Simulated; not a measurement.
**Property card for Mg2Si**

Mg2Si:
```cif
data_Mg8Si4
_chemical_formula_sum 'Si4 Mg8'
_space_group_name_H-M_alt 'Fm-3m'
_space_group_IT_number 225
_space_group_name_Hall '-F 4 2 3'
_cell_length_a 6.33711
_cell_length_b 6.33711
_cell_length_c 6.33711
_cell_angle_alpha 90.000
_cell_angle_beta 90.000
_cell_angle_gamma 90.000
loop_
_atom_site_label
_atom_site_type_symbol
_atom_site_symmetry_multiplicity
_atom_site_Wyckoff_symbol
_atom_site_fract_x
_atom_site_fract_y
_atom_site_fract_z
_atom_site_occupancy
Si1 Si 4 a 0.00000 0.00000 0.00000 1
Mg1 Mg 8 c 0.25000 0.25000 0.25000 1
```
(The calculation used a cell of 3 atoms; values per cell refer to that cell.)

Space group Fm-3m (No. 225), fluorite or antifluorite type; conventional cell a = b = c = 6.3371 Å, α = β = γ = 90.00°.

Method: HSE06 (plane waves, PAW). The cell and atoms are relaxed at this level. Other levels are named where they apply.

**Cell and energy**

| Quantity | Result |
|---|---|
| Volume per atom | 21.21 Å³ |
| Density | 2.00 g/cm³ |

**Electronic structure**

| Property | Value |
|---|---|
| Band gap | 0.56 eV (indirect) |
| Valence-band maximum | at Γ |
| Conduction-band minimum | at X (3 equivalent valleys) |
| Smallest direct gap on the standard path | 2.54 eV |

**Mechanics**

| Quantity | Value |
|---|---|
| Bulk modulus (Birch–Murnaghan fit) | 58.1 GPa |
| Pressure derivative B′ | 3.9 |

**Charges**

| Property | Result |
|---|---|
| Bader charges | Si -3.07, Mg +1.53 e |

Measured values beside these (the calculation is for a static lattice, so differences also hold thermal and zero-point effects unless the basis says static lattice):

| quantity | measured | HSE06 | basis and source |
|---|---|---|---|
| gap (eV) | 0.77 | 0.56 | indirect, Γ–X; temperature not stated; as given in Byungki Ryu, Sungjin Park, Eun-Ae Choi et al., Journal of the Korean Physical Society (2019), arXiv:1905.06140 |
| B₀ (GPa) | 55.0 | 58.1 | temperature not stated; sources disagree; as given in M. Råsander, M. A. Moram, The Journal of Chemical Physics (2015), arXiv:1505.02379 |

The HSE06 relaxation kept the symmetry of its start. The hybrid was solved on a coarse mesh, the path and, where they were found, the r²SCAN edge points; its band edges are the extreme levels among these.

Potentials: the later of the program's two PAW sets.
